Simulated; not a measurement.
TiBr$_{2}$ (CdI2 type, space group No. 164), DFT-LDA with PAW potentials, all energies at zero smearing, with the estimated change up to a 700 eV cutoff added, with one set of potentials and settings (totals compare only within such a set). Cell of 3 atoms (2 Br, 1 Ti): -7841.403 eV.

| element | reference phase | E (eV/atom) |
|---|---|---|
| Br | Cmce, 4 atoms in the cell | -2693.8442 |
| Ti | P6/mmm, 3 atoms in the cell | -2450.3259 |

Formation energy per atom, worked out: (-7841.403 − 2×(-2693.8442) − 1×(-2450.3259))/3 = -1.130 eV/atom (-109 kJ per mol of atoms), at 0 K, without zero-point energy or fitted corrections.

Measured, for comparison: ΔH_f (eV/atom) -1.40 [room temperature; 298 K; as given in Amanda Wang, Ryan Kingsbury, Matthew McDermott et al., Scientific Reports (2021), doi:10.1038/s41598-021-94550-5] against -1.13. The calculation is for a static lattice.

Space group P-3m1 (CdI2 type). The workflow started from an entry of the Crystallography Open Database (COD). Whether it is the stable phase at ambient conditions was not checked. The cell was relaxed with LDA under the symmetry of its start; of distortions, only those at the zone centre were tested. The run is not spin-polarised. The volume lies over 15 % below that of the usual cell of this phase: another minimum, or an error of the functional. A crystal of weakly bound layers computed without a dispersion correction: the cell and the soft elastic constants depend strongly on that. The references are the lowest solids computed at this level, not always the standard phases.

Potentials: the later of the program's two PAW sets.
